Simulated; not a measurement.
# NH (triplet): trial inputs and their diagnosis at distance N1–H2 = 0.830 Å

2 inputs are run for NH (triplet) as typed; the log has to tell whether the result can be used and what must change.

Program: an electronic-structure code, Gaussian basis. Level of theory: the settings change from run to run. These are calculated values, not measurements.

16 further runs of the same task are left out: 1 for a known fault of the program, 12 that didn't finish, 3 set aside as unsound or not needed.

### Step 1. The geometry

The geometry derives from a PBE0/def2-TZVP stationary point (not a proven minimum). One bond is set to the value named and the two fragments are kept rigid.

2 atoms, charge 0, spin multiplicity 3.

Atoms are counted from 1 here; the program's logs count them from 0.

Bond lengths: N1–H2 0.830 Å.

As a file:

```xyz
2
HN
N     0.0000    0.0000    0.0000
H     0.0000    0.0000    0.8300
```

### Step 2. Attempt 1

in.yaml reads:

```yaml
crystal:
  periodic: [false, false, false]
  atoms:
    - {symbol: N, position_ang: [0.000000, 0.000000, 0.000000]}
    - {symbol: H, position_ang: [0.000000, 0.000000, 0.830000]}
basis:
  gaussian: {orbitals: aug-cc-pVDZ, point_charges: [{charge: 1.00, position_ang: [3.942, -0.252, 0.054]}]}
magnetization: {spin_polarized: false, initial_magnetization: 2}
correlation: {method: fic_mrcisd_q_relaxed, electrons: valence, active_space: {window: {electrons: 4, orbitals: 3}, states: [{multiplicity: 3, weights: [1, 1, 1, 1]}], root: 2}}
```

Run with:

```
> dft run in.yaml --threads 1 --pin off --events-out ev --progress --plain --max-ram 2393MiB
```

What it wrote:

```text
Functional definition: HF
  name "HF"
  cite "Fock, Z. Phys. 61, 126 (1930) doi:10.1007/BF01340294"
  parent pbe
  exchange = exact_x
  correlation = 0
501 factors; integrals over basis functions are off by at most 2.4e-7 eV
mean field evaluation 1: about -1494.1032 eV, gradient 9.4e0 eV
mean field evaluation 2: about -1494.1034 eV, gradient 9.4e0 eV
mean field evaluation 4: about -1494.4206 eV, gradient 6.8e-1 eV
mean field evaluation 8: about -1494.4261 eV, gradient 1.0e-3 eV
mean field -1494.42614688 eV, -54.9191479395 hartree, gradient 1.6e-6 eV, S^2 2.000000; 0 other end points of the search recorded, 0 dependent functions left out
reference -1494.42614688 eV, -54.9191479395 hartree; 5, 3 occupied and 27, 29 virtual orbitals, 501 factors
Error: 4 states are sought, and the space of determinants holds 3 states of this symmetry and spin
```

It took 0.24 s on 1 thread of Arm Neoverse N1, shared host.

What is wrong: The run stopped with an error. It says: «4 states are sought, and the space of determinants holds 3 states of this symmetry and spin». Cure: ask for fewer states or enlarge the space.

### Step 3. Attempt 2

in.yaml reads:

```yaml
crystal:
  periodic: [false, false, false]
  atoms:
    - {symbol: N, position_ang: [0.000000, 0.000000, 0.000000]}
    - {symbol: H, position_ang: [0.000000, 0.000000, 0.830000]}
basis:
  gaussian: {orbitals: aug-cc-pVDZ}
magnetization: {spin_polarized: false, initial_magnetization: 2}
hamiltonian: {xc: pbe0}
correlation: {active_space: {window: {electrons: 4, orbitals: 4}}}
scf: {lower_state_search: off}
```

The command is unchanged.

What it wrote:

```text
Error: invalid value for `correlation.active_space`: it starts from restricted Hartree–Fock orbitals; set hamiltonian.xc: hf without magnetization.spin_polarized
```

Run time: 0.03 s. Hardware: 1 thread of Arm Neoverse N1, shared host.

**Diagnosis.** The run was refused. An active space is asked on a functional's orbitals. To mend it, start from Hartree-Fock.

### Step 4. How the runs ended

```csv
attempt,level,ended,cause,time
1,"MRCISD+Q(relaxed)(4,3)/aug-cc-pVDZ",stopped by an error,"4 states are sought, and the space of determinants holds 3 states of this symmetry and spin",0.24 s
2,"CASSCF(4,4)/aug-cc-pVDZ",refused,an active space is asked on a functional's orbitals,0.03 s
```

1 stopped by an error, 1 refused.
